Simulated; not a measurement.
fcc Rh, treated with LDA (PAW).

Run with plane-wave cutoff 520 eV, 30×30×30 k mesh, Fermi–Dirac smearing of width 0.062 eV, no spin polarisation, scalar-relativistic PAW data made under PBE.

Computed at the level's own relaxed cell.

Elastic tensor (GPa, Voigt notation, ions relaxed):

```
  502.5   225.2   225.2     0.0     0.0     0.0
  225.2   502.5   225.2     0.0     0.0     0.0
  225.2   225.2   502.5     0.0     0.0     0.0
    0.0     0.0     0.0   222.0     0.0     0.0
    0.0     0.0     0.0     0.0   222.0     0.0
    0.0     0.0     0.0     0.0     0.0   222.0
```

Problem. Work out the Voigt, Reuss and Hill averages of the bulk and shear moduli, Young's modulus and Poisson's ratio from the printed constants.

Solution. K_V = [C11 + C22 + C33 + 2(C12 + C13 + C23)]/9 = [1507.5 + 2 × 675.6]/9 = 317.6 GPa. G_V = [1507.5 − 675.6 + 3 × 666.0]/15 = 188.7 GPa. From the compliances S = C⁻¹, K_R = 317.6 and G_R = 179.0 GPa. Hill means: K = 317.6, G = 183.8 GPa. E = 9KG/(3K + G) = 462 GPa, ν = (3K − 2G)/(6K + 2G) = 0.26, K/G = 1.73.

Measured, for comparison: elastic constant C11 413 GPa, elastic constant C12 194 GPa, elastic constant C44 184 GPa (temperature not stated, not corrected to a static lattice; as tabulated in Mehl and Papaconstantopoulos (1996), arXiv:mtrl-th/9602003). Computed less measured: elastic constant C11 +22 %, elastic constant C12 +16 %, elastic constant C44 +21 %.

Computed values are for the static lattice.
